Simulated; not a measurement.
# CHB (triplet): one geometry, many settings at distance B1–H3 = 1.179 Å

Aim: run CHB (triplet) at one geometry under a spread of methods and options, and see what each costs and gives.

Method: the settings change from run to run; program: unnamed code, Gaussian basis.

20 further runs of the same task are left out: 2 for a mislabelled method, 10 that didn't finish, 8 set aside as unsound or not needed.

## (1) What is computed

The geometry derives from a PBE0/def2-TZVP stationary point (not a proven minimum). One bond is set to the value named and the two fragments are kept rigid.

3 atoms, charge 0, spin multiplicity 3.

Atoms are counted from 1 here; the program's logs count them from 0.

Bond lengths: B1–C2 1.449 Å, B1–H3 1.179 Å. Angles: C2–B1–H3 180.0°.

## (2) NEVPT4(SD)(8,5)/6-31G

in.yaml reads:

```yaml
crystal:
  periodic: [false, false, false]
  atoms:
    - {symbol: B, position_ang: [0.000000, 0.000000, 0.090069]}
    - {symbol: C, position_ang: [0.000000, 0.000000, -1.358850]}
    - {symbol: H, position_ang: [0.000000, 0.000000, 1.268781]}
basis:
  gaussian: {orbitals: 6-31G}
magnetization: {spin_polarized: false, initial_magnetization: 2}
correlation: {method: fic_nevpt4_sd, electrons: outside_noble_gas, active_space: {window: {electrons: 8, orbitals: 5}}}
```

Run with:

```bash
$ dft run in.yaml --threads 1 --pin off --events-out ev --progress --plain --max-ram 2393MiB
```

Log:

```text
Functional definition: HF
  name "HF"
  cite "Fock, Z. Phys. 61, 126 (1930) doi:10.1007/BF01340294"
  parent pbe
  exchange = exact_x
  correlation = 0
285 factors; integrals over basis functions are off by at most 2.2e-4 eV
mean field evaluation 1: about -1711.3856 eV, gradient 1.2e1 eV
mean field evaluation 2: about -1711.3889 eV, gradient 1.2e1 eV
mean field evaluation 4: about -1712.0775 eV, gradient 1.9e0 eV
mean field evaluation 8: about -1712.1047 eV, gradient 5.2e-4 eV
mean field evaluation 16: about -1711.7495 eV, gradient 1.3e-5 eV
mean field evaluation 32: about -1711.7491 eV, gradient 1.7e-1 eV
mean field -1712.10465434 eV, -62.9186855407 hartree, gradient 3.0e-6 eV, S^2 2.000000; 6 other end points of the search recorded, 0 dependent functions left out
reference -1712.10465434 eV, -62.9186855407 hartree; 7, 5 occupied and 13, 15 virtual orbitals, 285 factors
state -1712.10465434 eV, -62.9186855407 hartree
state -1712.10465434 eV, -62.9186855407 hartree; corrected -1715.19837092 eV, -63.0323775281 hartree
state -1711.74947706 eV, -62.9056330166 hartree
state -1711.74947706 eV, -62.9056330166 hartree; corrected -1715.23329513 eV, -63.0336609693 hartree
state -1711.74947706 eV, -62.9056330166 hartree; corrected -1715.23329513 eV, -63.0336609693 hartree
the orbitals are reached from a further start. From the first start the search ends at -1712.10465434 eV, -62.9186855407 hartree
WARN: the results are in doubt because another end's mean lies 0.355 eV lower, and its corrected mean 0.035 eV higher
Total energy: -1715.23329513 eV, -63.0336609693 hartree
In doubt: another end's mean lies 0.355 eV lower, and its corrected mean 0.035 eV higher
```

Wall time 0.39 s (1 thread of Arm Neoverse V2, shared host).

From the report: 6 determinants; active occupations 2.00, 2.00, 2.00, 1.00, 1.00. The program marks this result as in doubt; its last lines say why.

## (3) CCSD on UHF/6-31G

in.yaml reads:

```yaml
crystal:
  periodic: [false, false, false]
  atoms:
    - {symbol: B, position_ang: [0.000000, 0.000000, 0.090069]}
    - {symbol: C, position_ang: [0.000000, 0.000000, -1.358850]}
    - {symbol: H, position_ang: [0.000000, 0.000000, 1.268781]}
basis:
  gaussian: {orbitals: 6-31G}
magnetization: {spin_polarized: true, initial_magnetization: 2}
correlation: {method: ccsd, electrons: all}
```

The command is unchanged.

Log, cut to the lines that bear on the results:

```text
Functional definition: HF
  name "HF"
  cite "Fock, Z. Phys. 61, 126 (1930) doi:10.1007/BF01340294"
  parent pbe
[...]
285 factors; integrals over basis functions are off by at most 2.2e-4 eV
[...]
mean field -1712.25086618 eV, -62.9240587267 hartree, gradient 2.0e-6 eV, S^2 2.409196; 9 other end points of the search recorded, 0 dependent functions left out
determinant -1712.25086618 eV, -62.9240587267 hartree, with singles and doubles -1715.47156952 eV, -63.0424173913 hartree
determinant -1712.17335380 eV, -62.9212101994 hartree, with singles and doubles -1715.39069356 eV, -63.0394452548 hartree
determinant -1711.85479757 eV, -62.9095034739 hartree, with singles and doubles -1715.41353388 eV, -63.0402846212 hartree
determinant -1708.04391707 eV, -62.7694561985 hartree, with singles and doubles -1710.63457768 eV, -62.8646612200 hartree
determinant -1712.25086618 eV, -62.9240587267 hartree, with singles and doubles -1715.48833407 eV, -63.0430334774 hartree
determinant -1712.17335380 eV, -62.9212101994 hartree, with singles and doubles -1715.39073110 eV, -63.0394466344 hartree
determinant -1711.85479757 eV, -62.9095034739 hartree, with singles and doubles -1715.46324423 eV, -63.0421114425 hartree
reference -1712.25086618 eV, -62.9240587267 hartree; 7, 5 occupied and 13, 15 virtual orbitals, 285 factors
second order -2.24835897 eV of doubles, -0.00000000 eV of singles
cycle   1  -3.23746912 eV  change   -1.2e-6 eV  update   2.4e-6
Total energy: -1715.48833530 eV, -63.0430335224 hartree
```

Run time: 0.81 s. Hardware: 1 thread of Arm Neoverse V2, shared host.

From the report: ⟨S²⟩ of the determinant 2.409 (pure triplet: 2.00); correlation -3.2375 eV; T1 0.060; largest double amplitude 0.16.

## (4) CCSDT/STO-3G

in.yaml reads:

```yaml
crystal:
  periodic: [false, false, false]
  atoms:
    - {symbol: B, position_ang: [0.000000, 0.000000, 0.090069]}
    - {symbol: C, position_ang: [0.000000, 0.000000, -1.358850]}
    - {symbol: H, position_ang: [0.000000, 0.000000, 1.268781]}
basis:
  gaussian: {orbitals: STO-3G}
magnetization: {spin_polarized: false, initial_magnetization: 2}
hamiltonian: {xc: {name: B3LYP}}
correlation: {method: ccsdt, electrons: valence}
accuracy: high
scf: {lower_state_search: off}
```

Launched as before.

Log, cut to the lines that bear on the results:

```text
Functional definition: B3LYP
  name "B3LYP"
  cite "Stephens, Devlin, Chabalowski & Frisch, J. Phys. Chem. 98, 11623 (1994) doi:10.1021/j100096a001"
  cite "Becke, Phys. Rev. A 38, 3098 (1988) doi:10.1103/PhysRevA.38.3098"
  cite "Lee, Yang & Parr, Phys. Rev. B 37, 785 (1988) doi:10.1103/PhysRevB.37.785"
  cite "Vosko, Wilk & Nusair, Can. J. Phys. 58, 1200 (1980) doi:10.1139/p80-159"
[...]
168 factors; integrals over basis functions are off by at most 1.4e-8 eV
[...]
mean field -1700.85791581 eV, -62.5053755232 hartree, gradient 6.6e-8 eV, S^2 2.000000; 0 other end points of the search recorded, 0 dependent functions left out
2 core orbitals not correlated: weight in the atoms' cores, before any rotation towards them, 1.000 or more for the frozen orbitals, at most 0.000 for the correlated occupied ones
reference -1690.09886773 eV, -62.1099877990 hartree; 5, 3 occupied and 4, 6 virtual orbitals, 168 factors
second order -1.88855841 eV of doubles, -0.06698317 eV of singles
cycle   1  -2.37947918 eV  change   -4.2e-1 eV  update   6.3e-2
[...]
cycle  25  -2.69576050 eV  change   6.0e-10 eV  update  4.3e-10
Total energy: -1692.79462823 eV, -62.2090551700 hartree
Checks for a lower state left out: stability, starts, cluster_reference, orbital_swaps, neighbouring_geometries, increment
```

Run time: 0.99 s. Hardware: 1 thread of Arm Neoverse V2, shared host.

From the report: correlation -2.6958 eV; T1 0.014; largest double amplitude 0.15. The orbitals are Kohn-Sham ones, so correlation energy and T1 don't compare with those on Hartree-Fock orbitals.

## (5) HF/6-31G

in.yaml reads:

```yaml
crystal:
  periodic: [false, false, false]
  atoms:
    - {symbol: B, position_ang: [0.000000, 0.000000, 0.090069]}
    - {symbol: C, position_ang: [0.000000, 0.000000, -1.358850]}
    - {symbol: H, position_ang: [0.000000, 0.000000, 1.268781]}
basis:
  gaussian: {orbitals: 6-31G}
magnetization: {spin_polarized: true, initial_magnetization: 2}
hamiltonian: {xc: hf}
accuracy: high
output: {orbitals: {seedname: orbitals}}
```

The command is unchanged.

Log:

```text
Functional definition: HF
  name "HF"
  cite "Fock, Z. Phys. 61, 126 (1930) doi:10.1007/BF01340294"
  parent pbe
  exchange = exact_x
  correlation = 0
462 factors; integrals over basis functions are off by at most 2.7e-9 eV
mean field evaluation 1: about -1711.2502 eV, gradient 1.0e1 eV
mean field evaluation 2: about -1711.2540 eV, gradient 1.0e1 eV
mean field evaluation 4: about -1712.1253 eV, gradient 1.4e0 eV
mean field evaluation 8: about -1712.1734 eV, gradient 3.1e-3 eV
mean field evaluation 16: about -1711.8809 eV, gradient 2.1e0 eV
mean field evaluation 32: about -1711.8652 eV, gradient 8.1e-1 eV
mean field evaluation 64: about -1711.8897 eV, gradient 5.8e-1 eV
mean field -1712.25090730 eV, -62.9240602379 hartree, gradient 2.3e-8 eV, S^2 2.409191; 2 other end points of the search recorded, 0 dependent functions left out
reference -1712.25090730 eV, -62.9240602379 hartree; 7, 5 occupied and 13, 15 virtual orbitals, 462 factors
Total energy: -1712.25090730 eV, -62.9240602379 hartree
```

It took 0.18 s on 1 thread of Arm Neoverse V2, shared host.

From the report: ⟨S²⟩ of the determinant 2.409 (pure triplet: 2.00).

## (6) NEVPT2(2,5)/6-31G

in.yaml reads:

```yaml
crystal:
  periodic: [false, false, false]
  atoms:
    - {symbol: B, position_ang: [0.000000, 0.000000, 0.090069]}
    - {symbol: C, position_ang: [0.000000, 0.000000, -1.358850]}
    - {symbol: H, position_ang: [0.000000, 0.000000, 1.268781]}
basis:
  gaussian: {orbitals: 6-31G}
magnetization: {spin_polarized: false, initial_magnetization: 2}
correlation: {method: sc_nevpt2, electrons: outside_noble_gas, active_space: {window: {electrons: 2, orbitals: 5}, states: [{multiplicity: 3, weights: [0.5, 1, 1, 0.5]}], root: 3}}
```

Launched as before.

Log, cut to the lines that bear on the results:

```text
Functional definition: HF
  name "HF"
  cite "Fock, Z. Phys. 61, 126 (1930) doi:10.1007/BF01340294"
  parent pbe
[...]
443 factors; integrals over basis functions are off by at most 1.0e-7 eV
[...]
mean field -1712.10470313 eV, -62.9186873339 hartree, gradient 3.0e-6 eV, S^2 2.000000; 6 other end points of the search recorded, 0 dependent functions left out
reference -1712.10470313 eV, -62.9186873339 hartree; 7, 5 occupied and 13, 15 virtual orbitals, 443 factors
state -1712.42793380 eV, -62.9305658418 hartree
state -1707.62033818 eV, -62.7538899614 hartree
state -1707.62028481 eV, -62.7538880001 hartree
state -1707.46352257 eV, -62.7481270942 hartree
state -1712.42793380 eV, -62.9305658418 hartree; corrected -1714.69016360 eV, -63.0137012535 hartree
state -1707.62033818 eV, -62.7538899614 hartree; corrected -1709.43338984 eV, -62.8205183811 hartree
state -1707.62028481 eV, -62.7538880001 hartree; corrected -1709.43278598 eV, -62.8204961895 hartree
state -1707.46352257 eV, -62.7481270942 hartree; corrected -1709.29268741 eV, -62.8153476621 hartree
Total energy: -1709.29268741 eV, -62.8153476621 hartree
```

Wall time 0.69 s (1 thread of Arm Neoverse V2, shared host).

From the report: 25 determinants; active occupations (of the averaged states) 0.58, 0.58, 0.42, 0.42, 0.00.

## (7) MRCISD+Q(6,4)/cc-pVDZ

in.yaml reads:

```yaml
crystal:
  periodic: [false, false, false]
  atoms:
    - {symbol: B, position_ang: [0.000000, 0.000000, 0.090069]}
    - {symbol: C, position_ang: [0.000000, 0.000000, -1.358850]}
    - {symbol: H, position_ang: [0.000000, 0.000000, 1.268781]}
basis:
  gaussian: {orbitals: cc-pVDZ}
magnetization: {spin_polarized: false, initial_magnetization: 2}
correlation: {method: fic_mrcisd_q, electrons: outside_noble_gas, active_space: {window: {electrons: 6, orbitals: 4}}}
```

The command is unchanged.

Log, cut to the lines that bear on the results:

```text
Functional definition: HF
  name "HF"
  cite "Fock, Z. Phys. 61, 126 (1930) doi:10.1007/BF01340294"
  parent pbe
[...]
310 factors; integrals over basis functions are off by at most 1.4e-3 eV
[...]
mean field -1713.08126378 eV, -62.9545752758 hartree, gradient 1.6e-6 eV, S^2 2.000000; 5 other end points of the search recorded, 0 dependent functions left out
reference -1713.08126378 eV, -62.9545752758 hartree; 7, 5 occupied and 26, 28 virtual orbitals, 310 factors
state -1713.08126378 eV, -62.9545752758 hartree
contracted CI cycle   1: correlation 0.00000000 eV, 0.0000000000 hartree, residual 1.69e1 eV
contracted CI cycle   2: correlation -4.41508736 eV, -0.1622514678 hartree, residual 2.73e0 eV
contracted CI cycle   3: correlation -4.57236814 eV, -0.1680314299 hartree, residual 6.87e-1 eV
contracted CI cycle   4: correlation -4.58237419 eV, -0.1683991455 hartree, residual 2.22e-1 eV
contracted CI cycle   5: correlation -4.58347870 eV, -0.1684397353 hartree, residual 7.71e-2 eV
contracted CI cycle   6: correlation -4.58359454 eV, -0.1684439925 hartree, residual 2.17e-2 eV
contracted CI cycle   7: correlation -4.58360344 eV, -0.1684443197 hartree, residual 6.04e-3 eV
contracted CI cycle   8: correlation -4.58360411 eV, -0.1684443440 hartree, residual 1.76e-3 eV
contracted CI cycle   9: correlation -4.58360416 eV, -0.1684443459 hartree, residual 5.28e-4 eV
state -1713.08126378 eV, -62.9545752758 hartree; corrected -1718.08373112 eV, -63.1384125595 hartree
WARN: 2 active orbitals are nearly empty or full. The corrections depend on them more than the energy does, and are more stable in an active space without them
Total energy: -1718.08373112 eV, -63.1384125595 hartree
```

Run time: 0.54 s. Hardware: 1 thread of Arm Neoverse V2, shared host.

From the report: 2 determinants; active occupations 2.00, 2.00, 1.00, 1.00. 

[end of part 1 of 2]
